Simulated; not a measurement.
## Property card for Zr

Zr:
```xyz
2
Lattice="3.2465 0.0000 0.0000 -1.6232 2.8115 0.0000 0.0000 0.0000 5.1521" Properties=species:S:1:pos:R:3 pbc="T T T"
Zr     0.0000     1.8744     1.2880
Zr     1.6232     0.9372     3.8641
```

Space group P6_3/mmc (No. 194), hcp (Mg type); conventional cell a = 3.246 Å, b = 3.246 Å, c = 5.152 Å, α = 90.00°, β = 90.00°, γ = 120.00°.

Method: plane-wave PAW r²SCAN. The cell and atoms are relaxed at this level. Other levels are named where they apply.

**Cell and energy**

- Volume per atom = 23.51 Å³
- Density = 6.44 g/cm³

**Electronic structure**

- Electronic character = metallic (no gap)
- Density of states at the Fermi level = 0.71 states/eV per atom (mean over ±0.08 eV)
- Gap with spin–orbit coupling = none (metallic)

**Mechanics**

Bulk modulus (Birch–Murnaghan fit): 95.2 GPa
Pressure derivative B′: 3.1
Elastic constants (relaxed ions, GPa): C11 = 146, C12 = 71.0, C13 = 63.0, C33 = 169, C44 = 31.3
Mechanical stability: stable (all eigenvalues of C positive)
Hill bulk and shear moduli: 94.9 and 37.0 GPa
Young's modulus: 98.2 GPa
Poisson's ratio: 0.33
Debye temperature from the elastic constants: 279 K

**Phonons**

- Highest zone-centre frequency = 18.4 meV
- Zone-centre stability = no imaginary mode at Γ

Measured values beside these (the calculation is for a static lattice, so differences also hold thermal and zero-point effects unless the basis says static lattice):

| quantity | measured | r²SCAN | basis and source |
|---|---|---|---|
| V (Å³/atom) | 23.18 | 23.51 | static lattice; 0 K; as given in K. Lejaeghere, V. Van Speybroeck, G. Van Oost et al., Critical reviews in solid state and materials sciences (2013), arXiv:1204.2733 |
| B₀ (GPa) | 95.9 | 95.2 | static lattice; 0 K; zero-point energy and finite temperature contributions removed; sources disagree; as given in Vázquez-Parga, Fernández-Martínez, Viñes, J. Chem. Theory Comput. (2023), doi:10.1021/acs.jctc.3c00612 |
| C11 (GPa) | 155 | 146 | 0 K or low temperature; 4 K; as given in Emmanuel Clouet, Physical Review B (2012), arXiv:1210.1082 |
| C12 (GPa) | 67.2 | 71.0 | 0 K or low temperature; 4 K; as given in Emmanuel Clouet, Physical Review B (2012), arXiv:1210.1082 |
| C13 (GPa) | 64.6 | 63.0 | 0 K or low temperature; 4 K; as given in Emmanuel Clouet, Physical Review B (2012), arXiv:1210.1082 |
| C33 (GPa) | 172 | 169 | 0 K or low temperature; 4 K; as given in Emmanuel Clouet, Physical Review B (2012), arXiv:1210.1082 |
| C44 (GPa) | 36.3 | 31.3 | 0 K or low temperature; 4 K; as given in Emmanuel Clouet, Physical Review B (2012), arXiv:1210.1082 |

The cell was relaxed with r²SCAN under the symmetry of its start. The run is not spin-polarised. As this level gives no gap, shear constants depend on the k-mesh and smearing (Fermi–Dirac, 0.1 eV here). As this level gives no gap, phonon frequencies hold no LO–TO term and depend on the k-mesh and smearing (Fermi–Dirac, 0.1 eV here). Axis ratios of metals converge slowly with the k-mesh, so a and c are less sure than the volume. Spin–orbit coupling is left out wherever it is not named.

Potentials: the earlier of the program's two PAW sets. The files were generated under PBE; for other functionals the program regenerates the frozen cores, and for LDA and PBEsol the local potential too.
